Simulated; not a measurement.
**HCl₂ (doublet): correlated methods under varied settings at distance Cl1–H2 along a hydrogen transfer = 1.449 Å**

Aim: run HCl₂ (doublet) at one geometry under a spread of methods and options, and see what each costs and gives.

The runs use an electronic-structure code, Gaussian basis; the settings change from run to run.

9 further runs of the same task are left out: 8 that didn't finish, 1 set aside as unsound or not needed.

## (1) What is computed

The geometry derives from fragments relaxed apart (PBE0/def2-TZVP) and kept rigid, so it is no stationary point. A hydrogen atom is moved between rigid fragments.

3 atoms, charge 0, spin multiplicity 2.

Atoms are counted from 1 here; the program's logs count them from 0.

Bond lengths: Cl1–H2 1.449 Å, H2–Cl3 1.578 Å. Angles: Cl1–H2–Cl3 180.0°.

Coordinates:

```xyz
3

Cl    0.0000    0.0000   -1.4920
H     0.0000    0.0000   -0.0430
Cl    0.0000    0.0000    1.5350
```

## (2) BCCD on UHF/cc-pVDZ

Input file in.yaml:

```yaml
crystal:
  periodic: [false, false, false]
  atoms:
    - {symbol: Cl, position_ang: [0.000000, 0.000000, -1.492000]}
    - {symbol: H, position_ang: [0.000000, 0.000000, -0.043000]}
    - {symbol: Cl, position_ang: [0.000000, 0.000000, 1.535000]}
basis:
  gaussian: {orbitals: cc-pVDZ}
magnetization: {spin_polarized: true, initial_magnetization: 1}
correlation: {method: bccd, electrons: outside_noble_gas}
accuracy: high
scf: {lower_state_search: off}
```

Launch:

```sh
$ dft run in.yaml --threads 1 --pin off --events-out ev --progress --plain --max-ram 2393MiB
```

Output, cut to the lines that bear on the results:

```text
Functional definition: HF
  name "HF"
  cite "Fock, Z. Phys. 61, 126 (1930) doi:10.1007/BF01340294"
  parent pbe
[...]
807 factors; integrals over basis functions are off by at most 4.1e-9 eV
[...]
mean field -25021.48946888 eV, -919.5227778065 hartree, gradient 1.6e-8 eV, S^2 0.798523; 0 other end points of the search recorded, 0 dependent functions left out
10 core orbitals not correlated: weight in the atoms' cores, before any rotation towards them, 1.000 or more for the frozen orbitals, at most 0.000 for the correlated occupied ones
reference -25021.48946888 eV, -919.5227778065 hartree; 8, 7 occupied and 23, 24 virtual orbitals, 807 factors
second order -7.36783296 eV of doubles, -0.00000000 eV of singles
cycle   1  -8.05401197 eV  change   -6.9e-1 eV  update   5.7e-2
[...]
cycle  21  -8.27186700 eV  change  -6.7e-10 eV  update  7.4e-10
Total energy: -25029.76133587 eV, -919.8267633118 hartree
Checks for a lower state left out: stability, starts, cluster_reference, orbital_swaps, neighbouring_geometries, increment
```

Wall time 1.5 s (1 thread of Arm Neoverse V2, shared host).

From the report: ⟨S²⟩ of the determinant 0.799 (pure doublet: 0.75); correlation -8.2719 eV; largest double amplitude 0.08.

## (3) BCCD(T) on ROHF/cc-pVDZ

Changes to in.yaml since step 2:

```diff
@@ -8,5 +8,4 @@
   gaussian: {orbitals: cc-pVDZ}
-magnetization: {spin_polarized: true, initial_magnetization: 1}
-correlation: {method: bccd, electrons: outside_noble_gas}
-accuracy: high
+magnetization: {spin_polarized: false, initial_magnetization: 1}
+correlation: {method: bccd_t, electrons: outside_noble_gas}
 scf: {lower_state_search: off}
```

Same command.

Output, cut to the lines that bear on the results:

```text
Functional definition: HF
  name "HF"
  cite "Fock, Z. Phys. 61, 126 (1930) doi:10.1007/BF01340294"
  parent pbe
[...]
436 factors; integrals over basis functions are off by at most 1.7e-3 eV
[...]
mean field -25021.19087973 eV, -919.5118048578 hartree, gradient 3.9e-6 eV, S^2 0.750000; 0 other end points of the search recorded, 0 dependent functions left out
10 core orbitals not correlated: weight in the atoms' cores, before any rotation towards them, 1.000 or more for the frozen orbitals, at most 0.000 for the correlated occupied ones
reference -25021.19087973 eV, -919.5118048578 hartree; 8, 7 occupied and 23, 24 virtual orbitals, 436 factors
second order -7.59656196 eV of doubles, -0.13144007 eV of singles
cycle   1  -8.36998560 eV  change   -6.4e-1 eV  update   5.8e-2
[...]
cycle  10  -8.57015200 eV  change    1.1e-6 eV  update   8.4e-6
perturbative correction -0.15872710 eV, -0.0058331132 hartree
Total energy: -25029.91975883 eV, -919.8325852481 hartree
Checks for a lower state left out: stability, starts, cluster_reference, orbital_swaps, neighbouring_geometries, increment
```

Wall time 0.87 s (1 thread of Arm Neoverse V2, shared host).

From the report: correlation -8.7289 eV; largest double amplitude 0.08.

## (4) MP2 on UHF/def2-SVP

Input file in.yaml:

```yaml
crystal:
  periodic: [false, false, false]
  atoms:
    - {symbol: Cl, position_ang: [0.000000, 0.000000, -1.492000]}
    - {symbol: H, position_ang: [0.000000, 0.000000, -0.043000]}
    - {symbol: Cl, position_ang: [0.000000, 0.000000, 1.535000]}
basis:
  gaussian: {orbitals: def2-SVP}
magnetization: {spin_polarized: true, initial_magnetization: 1}
correlation: {method: mp2, electrons: valence}
scf: {lower_state_search: full}
output: {forces: true}
```

The command is unchanged.

Output, cut to the lines that bear on the results:

```text
Functional definition: HF
  name "HF"
  cite "Fock, Z. Phys. 61, 126 (1930) doi:10.1007/BF01340294"
  parent pbe
[...]
373 factors; integrals over basis functions are off by at most 1.3e-3 eV
[...]
mean field -25013.24539571 eV, -919.2198137057 hartree, gradient 2.4e-6 eV, S^2 0.798261; 12 other end points of the search recorded, 0 dependent functions left out
10 core orbitals not correlated: weight in the atoms' cores, before any rotation towards them, 1.000 or more for the frozen orbitals, at most 0.000 for the correlated occupied ones
reference -25013.24539571 eV, -919.2198137057 hartree; 8, 7 occupied and 23, 24 virtual orbitals, 373 factors
second order -7.26783899 eV of doubles, -0.00000000 eV of singles
[...]
Total energy: -25020.51323470 eV, -919.4869018624 hartree
Atom 0 at     0.000000     0.000000    -1.492000 Å, force     0.000000     0.000000     1.324161 eV/Å
Atom 1 at     0.000000     0.000000    -0.043000 Å, force    -0.000000    -0.000000    -1.275765 eV/Å
Atom 2 at     0.000000     0.000000     1.535000 Å, force     0.000000     0.000000    -0.048396 eV/Å
Dipole moment:     0.000000     0.000000     0.111818 e Å
```

Run time: 1.4 s. Hardware: 1 thread of Arm Neoverse V2, shared host.

From the report: ⟨S²⟩ of the determinant 0.798 (pure doublet: 0.75).

## (5) CCSDT on UHF/cc-pVDZ

Changes to in.yaml since step 4:

```diff
@@ -7,6 +7,5 @@
 basis:
-  gaussian: {orbitals: def2-SVP}
+  gaussian: {orbitals: cc-pVDZ}
 magnetization: {spin_polarized: true, initial_magnetization: 1}
-correlation: {method: mp2, electrons: valence}
-scf: {lower_state_search: full}
-output: {forces: true}
+correlation: {method: ccsdt, electrons: valence}
+accuracy: high
```

The command is unchanged.

Output, cut to the lines that bear on the results:

```text
Functional definition: HF
  name "HF"
  cite "Fock, Z. Phys. 61, 126 (1930) doi:10.1007/BF01340294"
  parent pbe
[...]
807 factors; integrals over basis functions are off by at most 4.1e-9 eV
[...]
mean field -25021.48946888 eV, -919.5227778065 hartree, gradient 1.6e-8 eV, S^2 0.798523; 8 other end points of the search recorded, 0 dependent functions left out
determinant -25021.48946888 eV, -919.5227778065 hartree, with singles and doubles -25029.76774356 eV, -919.8269987899 hartree
determinant -25021.24088664 eV, -919.5136425778 hartree, with singles and doubles -25029.37538086 eV, -919.8125797266 hartree
determinant -25020.59324094 eV, -919.4898420373 hartree, with singles and doubles -25028.75940544 eV, -919.7899430474 hartree
determinant -25020.27928457 eV, -919.4783043536 hartree, with singles and doubles -25029.16778891 eV, -919.8049508632 hartree
determinant -25019.62335532 eV, -919.4541993980 hartree, with singles and doubles -25028.50305334 eV, -919.7805222815 hartree
determinant -25021.48946888 eV, -919.5227778065 hartree, with singles and doubles -25029.76799971 eV, -919.8270082031 hartree
determinant -25021.24088664 eV, -919.5136425778 hartree, with singles and doubles -25029.38443879 eV, -919.8129125993 hartree
10 core orbitals not correlated: weight in the atoms' cores, before any rotation towards them, 1.000 or more for the frozen orbitals, at most 0.000 for the correlated occupied ones
reference -25021.48946888 eV, -919.5227778065 hartree; 8, 7 occupied and 23, 24 virtual orbitals, 807 factors
second order -7.36783296 eV of doubles, -0.00000000 eV of singles
cycle   1  -8.03590984 eV  change   -6.7e-1 eV  update   6.4e-2
[...]
cycle  23  -8.44768467 eV  change  -5.3e-10 eV  update   1.5e-9
Total energy: -25029.93715354 eV, -919.8332244920 hartree
```

It took 14 s on 1 thread of Arm Neoverse V2, shared host; peak memory 0.25 GiB.

From the report: ⟨S²⟩ of the determinant 0.799 (pure doublet: 0.75); correlation -8.4477 eV; T1 0.014; largest double amplitude 0.09.

## (6) All runs side by side

Where basis and cores are those of an earlier UCCSDT(Q)/cc-pVDZ run (-25029.9523 eV), and the state is the same kind, the miss against it is given.

| level | correlated | functions | energy (eV) | from UCCSDT(Q) (meV) | time |
| --- | --- | --- | --- | --- | --- |
| BCCD on UHF/cc-pVDZ | outside noble gas | 41 | -25029.7613 | 190.9 | 1.5 s |
| BCCD(T) on ROHF/cc-pVDZ | outside noble gas | 41 | -25029.9198 | 32.5 | 0.87 s |
| MP2 on UHF/def2-SVP | valence | 41 | -25020.5132 |  | 1.4 s |
| CCSDT on UHF/cc-pVDZ | valence | 41 | -25029.9372 | 15.1 | 14 s |

## (7) Outcome

```
quantity                            value
    runs                                4
quickest  BCCD(T) on ROHF/cc-pVDZ, 0.87 s
 slowest       CCSDT on UHF/cc-pVDZ, 14 s
```

Total energies in different bases, with other cores or another treatment of relativity can't be set against each other. CCSDT on UHF/cc-pVDZ took 16 times as long as BCCD(T) on ROHF/cc-pVDZ; the jobs differ in more than the method. Among the correlated runs with a miss given, it spans +15 to +191 meV.
